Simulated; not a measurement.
InN:
```yaml
crystal:
  lattice:
    - [3.58056, 0.00000, 0.00000]
    - [-1.79028, 3.10085, 0.00000]
    - [0.00000, 0.00000, 5.78780]
  atoms:
    - { symbol: In, position: [0.66667, 0.33333, 0.00196] }
    - { symbol: In, position: [0.33333, 0.66667, 0.50196] }
    - { symbol: N, position: [0.66667, 0.33333, 0.62324] }
    - { symbol: N, position: [0.33333, 0.66667, 0.12324] }
```

This is the PBE-relaxed structure.

### Question
All from the unnamed program at the PBE level (PAW), unless another level is named. Give the electronic character.

### Answer
no gap, with almost no states at the Fermi level (zero-gap or semimetallic).

### Question
Next, the HSE06 gap on the PBE cell?

### Answer
0.55 eV (a hybrid on a coarse mesh can open a false gap in a semimetal).

### Question
Predict the formation energy from the elements (no fitted shifts).

### Answer
0.13 eV/atom.

### Question
Next, the gap with spin–orbit coupling?

### Answer
none (metallic).

Space group P6_3mc (wurtzite). The cell was relaxed with PBE under the symmetry of its start; of distortions, only those at the zone centre were tested. The measured gap is 0.77 eV (E0, Γ; static lattice; as given in arXiv:2302.06325), which this level misses. The references are the lowest solids computed at this level, not always the standard phases (solids in place of the gases). Spin–orbit coupling is left out wherever it is not named.

Potentials: the later of the program's two PAW sets.
